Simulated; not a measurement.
**CH₄+ (doublet): correlated methods under varied settings at distance C1–H4 = 3.732 Å**

Aim: run CH₄+ (doublet) at one geometry under a spread of methods and options, and see what each costs and gives.

The runs use an electronic-structure code, Gaussian basis; the settings change from run to run.

19 further runs of the same task are left out: 16 that didn't finish, 3 set aside as unsound or not needed. Runs told in other sessions of the task aren't counted.

## Step 1: What is computed

The geometry derives from a PBE0/def2-TZVP stationary point (not a proven minimum). One bond is set to the value named and the two fragments are kept rigid.

5 atoms, charge 1, spin multiplicity 2.

Atoms are counted from 1 here; the program's logs count them from 0.

Bond lengths: C1–H2 1.120 Å, C1–H3 1.120 Å, C1–H5 1.120 Å. Angles: H2–C1–H3 96.2°, H2–C1–H5 141.6°, H3–C1–H5 96.2°.

## Step 2: CISDT/6-31G

in.yaml

```yaml
crystal:
  periodic: [false, false, false]
  atoms:
    - {symbol: C, position_ang: [0.053059, -0.109309, 0.110289]}
    - {symbol: H, position_ang: [0.417709, 0.640683, 0.858269]}
    - {symbol: H, position_ang: [-0.321140, -0.854354, 0.858497]}
    - {symbol: H, position_ang: [-1.153660, 2.376690, -2.397989]}
    - {symbol: H, position_ang: [0.424829, -0.860481, -0.632987]}
basis:
  gaussian: {orbitals: 6-31G}
total_charge: 1
magnetization: {spin_polarized: false, initial_magnetization: 1}
correlation: {active_space: {ras: {orbitals: [3, 1, 12], electrons: 7, max_holes: 3, max_particles: 3}, fixed_orbitals: true}}
output: {forces: true}
```

Launch:

```console
$ dft run in.yaml --threads 1 --pin off --events-out ev --progress --plain --max-ram 2393MiB
```

What it wrote:

```text
Functional definition: HF
  name "HF"
  cite "Fock, Z. Phys. 61, 126 (1930) doi:10.1007/BF01340294"
  parent pbe
  exchange = exact_x
  correlation = 0
255 factors; integrals over basis functions are off by at most 2.8e-4 eV
mean field evaluation 1: about -1073.1045 eV, gradient 2.8e1 eV
mean field evaluation 2: about -1073.1029 eV, gradient 2.8e1 eV
mean field evaluation 4: about -1078.5118 eV, gradient 1.1e1 eV
mean field evaluation 8: about -1075.7178 eV, gradient 1.3e1 eV
mean field evaluation 16: about -1078.9031 eV, gradient 2.4e-6 eV
mean field -1078.90306613 eV, -39.6489563734 hartree, gradient 2.4e-6 eV, S^2 0.750000; 1 other end points of the search recorded, 0 dependent functions left out
reference -1078.90306613 eV, -39.6489563734 hartree; 5, 4 occupied and 12, 13 virtual orbitals, 255 factors
state -1081.30848192 eV, -39.7373537733 hartree
the calculation of the forces begins
Total energy: -1081.30848192 eV, -39.7373537733 hartree
Atom 0 at     0.053059    -0.109309     0.110289 Å, force     2.227063    -4.066896     4.104550 eV/Å
Atom 1 at     0.417709     0.640683     0.858269 Å, force    -0.270612     1.621674    -2.135161 eV/Å
Atom 2 at    -0.321140    -0.854354     0.858497 Å, force    -1.688185     0.335996    -0.346289 eV/Å
Atom 3 at    -1.153660     2.376690    -2.397989 Å, force     0.004725    -0.013851     0.013966 eV/Å
Atom 4 at     0.424829    -0.860481    -0.632987 Å, force    -0.272990     2.123078    -1.637066 eV/Å
Dipole moment:     0.106299    -0.315626     0.318230 e Å
```

Run time: 0.6 s. Hardware: 1 thread of Arm Neoverse V1, shared host.

From the report: 20,019 determinants.

## Step 3: CCSDT(Q)/B on UHF/6-31G

Changes to in.yaml since step 2:

```diff
@@ -11,4 +11,3 @@
 total_charge: 1
-magnetization: {spin_polarized: false, initial_magnetization: 1}
-correlation: {active_space: {ras: {orbitals: [3, 1, 12], electrons: 7, max_holes: 3, max_particles: 3}, fixed_orbitals: true}}
-output: {forces: true}
+magnetization: {spin_polarized: true, initial_magnetization: 1}
+correlation: {method: ccsdt_q_b, electrons: outside_noble_gas}
```

Same command.

What it wrote:

```text
Functional definition: HF
  name "HF"
  cite "Fock, Z. Phys. 61, 126 (1930) doi:10.1007/BF01340294"
  parent pbe
  exchange = exact_x
  correlation = 0
380 factors; integrals over basis functions are off by at most 1.3e-7 eV
mean field evaluation 1: about -1073.0769 eV, gradient 2.0e1 eV
mean field evaluation 2: about -1073.0754 eV, gradient 2.0e1 eV
mean field evaluation 4: about -1078.4407 eV, gradient 7.4e0 eV
mean field evaluation 8: about -1078.9003 eV, gradient 3.0e-1 eV
mean field evaluation 16: about -1078.8610 eV, gradient 1.7e0 eV
mean field evaluation 32: about -1076.7107 eV, gradient 4.0e-2 eV
mean field evaluation 64: about -1076.1039 eV, gradient 4.6e-2 eV
mean field evaluation 96: about -1076.1220 eV, gradient 4.8e-1 eV
mean field evaluation 128: about -1073.5340 eV, gradient 7.6e-1 eV
mean field -1078.90303988 eV, -39.6489554087 hartree, gradient 2.2e-6 eV, S^2 0.750003; 3 other end points of the search recorded, 0 dependent functions left out
determinant -1078.90303988 eV, -39.6489554087 hartree, with singles and doubles -1081.34077783 eV, -39.7385406262 hartree
determinant -1076.71067919 eV, -39.5683876395 hartree, with singles and doubles -1078.72007024 eV, -39.6422313987 hartree
determinant -1076.10427790 eV, -39.5461028030 hartree, with singles and doubles -1078.21644032 eV, -39.6237233404 hartree
determinant -1076.10376682 eV, -39.5460840211 hartree, with singles and doubles -1078.23620972 eV, -39.6244498525 hartree
1 core orbitals not correlated: weight in the atoms' cores, before any rotation towards them, 1.000 or more for the frozen orbitals, at most 0.000 for the correlated occupied ones
reference -1078.90303988 eV, -39.6489554087 hartree; 4, 3 occupied and 12, 13 virtual orbitals, 380 factors
second order -1.89580274 eV of doubles, -0.00000000 eV of singles
cycle   1  -2.27401721 eV  change   -3.8e-1 eV  update   4.4e-2
cycle   2  -2.46462641 eV  change   -1.9e-1 eV  update   1.8e-2
cycle   3  -2.47285819 eV  change   -8.2e-3 eV  update   4.0e-3
cycle   4  -2.47304602 eV  change   -1.9e-4 eV  update   1.3e-3
cycle   5  -2.47321021 eV  change   -1.6e-4 eV  update   7.5e-4
cycle   6  -2.47326304 eV  change   -5.3e-5 eV  update   3.3e-4
cycle   7  -2.47331811 eV  change   -5.5e-5 eV  update   1.4e-4
cycle   8  -2.47326782 eV  change    5.0e-5 eV  update   7.0e-5
cycle   9  -2.47326068 eV  change    7.1e-6 eV  update   4.0e-5
cycle  10  -2.47327487 eV  change   -1.4e-5 eV  update   2.6e-5
cycle  11  -2.47328199 eV  change   -7.1e-6 eV  update   2.0e-5
cycle  12  -2.47327592 eV  change    6.1e-6 eV  update   1.4e-5
cycle  13  -2.47327019 eV  change    5.7e-6 eV  update   9.0e-6
cycle  14  -2.47327441 eV  change   -4.2e-6 eV  update   4.1e-6
cycle  15  -2.47327526 eV  change   -8.4e-7 eV  update   1.4e-6
cycle  16  -2.47327463 eV  change    6.2e-7 eV  update   5.5e-7
cycle  17  -2.47327434 eV  change    2.9e-7 eV  update   2.7e-7
perturbative correction -0.00181248 eV, -0.0000666074 hartree
Total energy: -1081.37812669 eV, -39.7399131716 hartree
```

It took 2.4 s on 1 thread of Arm Neoverse V1, shared host.

From the report: ⟨S²⟩ of the determinant 0.750 (pure doublet: 0.75); correlation -2.4751 eV; T1 0.007; largest double amplitude 0.06.

## Step 4: CASSCF(5,6)/6-31G

Changes to in.yaml since step 3:

```diff
@@ -11,3 +11,5 @@
 total_charge: 1
-magnetization: {spin_polarized: true, initial_magnetization: 1}
-correlation: {method: ccsdt_q_b, electrons: outside_noble_gas}
+magnetization: {spin_polarized: false, initial_magnetization: 1}
+correlation: {active_space: {window: {electrons: 5, orbitals: 6}, states: [{multiplicity: 2, weights: [0.5, 1, 1]}, {multiplicity: 4, weights: [1]}]}}
+accuracy: high
+output: {forces: true}
```

Launched as before.

What it wrote:

```text
Functional definition: HF
  name "HF"
  cite "Fock, Z. Phys. 61, 126 (1930) doi:10.1007/BF01340294"
  parent pbe
  exchange = exact_x
  correlation = 0
393 factors; integrals over basis functions are off by at most 3.3e-9 eV
mean field evaluation 1: about -1073.1045 eV, gradient 2.8e1 eV
mean field evaluation 2: about -1073.1029 eV, gradient 2.8e1 eV
mean field evaluation 4: about -1078.5119 eV, gradient 1.1e1 eV
mean field evaluation 8: about -1075.7177 eV, gradient 1.3e1 eV
mean field evaluation 16: about -1078.9030 eV, gradient 2.9e-8 eV
mean field -1078.90303665 eV, -39.6489552902 hartree, gradient 2.9e-8 eV, S^2 0.750000; 1 other end points of the search recorded, 0 dependent functions left out
reference -1078.90303665 eV, -39.6489552902 hartree; 5, 4 occupied and 12, 13 virtual orbitals, 393 factors
state -1079.96060365 eV, -39.6878201607 hartree
state -1077.22902150 eV, -39.5874363680 hartree
state -1075.99236075 eV, -39.5419899236 hartree
state -1077.21532514 eV, -39.5869330360 hartree
the calculation of the forces begins
WARN: the results are in doubt because the forces break the atoms' symmetry
Total energy: -1077.26200263 eV, -39.5886484023 hartree
Atom 0 at     0.053059    -0.109309     0.110289 Å, force     1.826680     2.215047    -0.480645 eV/Å
Atom 1 at     0.417709     0.640683     0.858269 Å, force    -0.383810    -0.248742    -1.081047 eV/Å
Atom 2 at    -0.321140    -0.854354     0.858497 Å, force    -1.286412    -2.165506     1.760920 eV/Å
Atom 3 at    -1.153660     2.376690    -2.397989 Å, force     0.008141    -0.013163     0.012960 eV/Å
Atom 4 at     0.424829    -0.860481    -0.632987 Å, force    -0.164600     0.212364    -0.212187 eV/Å
Dipole moment:     0.163319    -0.432430     0.414579 e Å
In doubt: the forces break the atoms' symmetry
```

Run time: 1.1 s. Hardware: 1 thread of Arm Neoverse V1, shared host.

From the report: 300 determinants; active occupations (of the averaged states) 1.98, 1.15, 0.99, 0.85, 0.02, 0.01. The program marks this result as in doubt; its last lines say why.

## Step 5: NEVPT2(5,7)/6-31G

Changes to in.yaml since step 4:

```diff
@@ -12,4 +12,5 @@
 magnetization: {spin_polarized: false, initial_magnetization: 1}
-correlation: {active_space: {window: {electrons: 5, orbitals: 6}, states: [{multiplicity: 2, weights: [0.5, 1, 1]}, {multiplicity: 4, weights: [1]}]}}
+correlation: {method: sc_nevpt2, electrons: valence, active_space: {window: {electrons: 5, orbitals: 7}, states: [{multiplicity: 2, weights: [0.5, 0.5, 1]}, {multiplicity: 4, weights: [1]}], root: 1}}
 accuracy: high
+scf: {lower_state_search: full}
 output: {forces: true}
```

Same command.

What it wrote:

```text
Functional definition: HF
  name "HF"
  cite "Fock, Z. Phys. 61, 126 (1930) doi:10.1007/BF01340294"
  parent pbe
  exchange = exact_x
  correlation = 0
393 factors; integrals over basis functions are off by at most 3.3e-9 eV
mean field evaluation 1: about -1073.1045 eV, gradient 2.8e1 eV
mean field evaluation 2: about -1073.1029 eV, gradient 2.8e1 eV
mean field evaluation 4: about -1078.5119 eV, gradient 1.1e1 eV
mean field evaluation 8: about -1075.7177 eV, gradient 1.3e1 eV
mean field evaluation 16: about -1078.9030 eV, gradient 2.9e-8 eV
mean field evaluation 32: about -1069.8712 eV, gradient 4.2e1 eV
mean field -1078.90303665 eV, -39.6489552902 hartree, gradient 2.9e-8 eV, S^2 0.750000; 4 other end points of the search recorded, 0 dependent functions left out
reference -1078.90303665 eV, -39.6489552902 hartree; 5, 4 occupied and 12, 13 virtual orbitals, 393 factors
state -1079.98804823 eV, -39.6888287303 hartree
state -1077.37285529 eV, -39.5927221624 hartree
state -1076.17966401 eV, -39.5488731915 hartree
state -1079.98804823 eV, -39.6888287303 hartree; corrected -1081.02562131 eV, -39.7269588375 hartree
state -1077.37285529 eV, -39.5927221624 hartree; corrected -1078.40783825 eV, -39.6307570847 hartree
state -1076.17966401 eV, -39.5488731915 hartree; corrected -1077.26913487 eV, -39.5889105073 hartree
state -1077.35773504 eV, -39.5921665036 hartree
state -1077.35773504 eV, -39.5921665036 hartree; corrected -1078.39084802 eV, -39.6301327051 hartree
the calculation of the forces begins
WARN: the results are in doubt because the forces break the atoms' symmetry
Total energy: -1078.40783825 eV, -39.6307570847 hartree
Atom 0 at     0.053059    -0.109309     0.110289 Å, force     1.268789     1.970116    -2.177405 eV/Å
Atom 1 at     0.417709     0.640683     0.858269 Å, force    -0.133014    -0.026831     0.004990 eV/Å
Atom 2 at    -0.321140    -0.854354     0.858497 Å, force    -0.926749    -2.002342     1.914309 eV/Å
Atom 3 at    -1.153660     2.376690    -2.397989 Å, force     0.021472    -0.035343     0.036029 eV/Å
Atom 4 at     0.424829    -0.860481    -0.632987 Å, force    -0.230498     0.094399     0.222077 eV/Å
Dipole moment:     0.168488    -0.424663     0.429198 e Å
In doubt: the forces break the atoms' symmetry
```

Wall time 5.5 s (1 thread of Arm Neoverse V1, shared host).

From the report: 735 determinants; active occupations (of the averaged states) 1.97, 1.18, 0.98, 0.83, 0.02, 0.01, 0.00. The program marks this result as in doubt; its last lines say why.

## Step 6: MP2 on ROHF/6-31G

Changes to in.yaml since step 5:

```diff
@@ -12,5 +12,5 @@
 magnetization: {spin_polarized: false, initial_magnetization: 1}
-correlation: {method: sc_nevpt2, electrons: valence, active_space: {window: {electrons: 5, orbitals: 7}, states: [{multiplicity: 2, weights: [0.5, 0.5, 1]}, {multiplicity: 4, weights: [1]}], root: 1}}
+correlation: {method: mp2, electrons: outside_noble_gas}
 accuracy: high
-scf: {lower_state_search: full}
+scf: {lower_state_search: light}
 output: {forces: true}
```

Launched as before.

What it wrote:

```text
Functional definition: HF
  name "HF"
  cite "Fock, Z. Phys. 61, 126 (1930) doi:10.1007/BF01340294"
  parent pbe
  exchange = exact_x
  correlation = 0
393 factors; integrals over basis functions are off by at most 3.3e-9 eV
mean field evaluation 1: about -1073.1045 eV, gradient 2.8e1 eV
mean field evaluation 2: about -1073.1029 eV, gradient 2.8e1 eV
mean field evaluation 4: about -1078.5119 eV, gradient 1.1e1 eV
mean field evaluation 8: about -1075.7177 eV, gradient 1.3e1 eV
mean field evaluation 16: about -1078.9030 eV, gradient 2.9e-8 eV
mean field -1078.90303665 eV, -39.6489552902 hartree, gradient 2.9e-8 eV, S^2 0.750000; 1 other end points of the search recorded, 0 dependent functions left out
mean field evaluation 32: about -1076.7067 eV, gradient 5.4e-1 eV
1 core orbitals not correlated: weight in the atoms' cores, before any rotation towards them, 1.000 or more for the frozen orbitals, at most 0.000 for the correlated occupied ones
reference -1078.90303665 eV, -39.6489552902 hartree; 4, 3 occupied and 12, 13 virtual orbitals, 393 factors
second order -1.89580337 eV of doubles, -0.00000094 eV of singles
the calculation of the forces begins
Total energy: -1080.79884095 eV, -39.7186248133 hartree
Atom 0 at     0.053059    -0.109309     0.110289 Å, force     2.339122    -4.294398     4.334099 eV/Å
Atom 1 at     0.417709     0.640683     0.858269 Å, force    -0.337271     1.549456    -2.299456 eV/Å
Atom 2 at    -0.321140    -0.854354     0.858497 Å, force    -1.665729     0.471052    -0.482135 eV/Å
Atom 3 at    -1.153660     2.376690    -2.397989 Å, force     0.004650    -0.013636     0.013749 eV/Å
Atom 4 at     0.424829    -0.860481    -0.632987 Å, force    -0.340772     2.287526    -1.566257 eV/Å
Dipole moment:     0.102019    -0.319023     0.321630 e Å
```

It took 0.21 s on 1 thread of Arm Neoverse V1, shared host.

(Continued in part 2 of 2.)
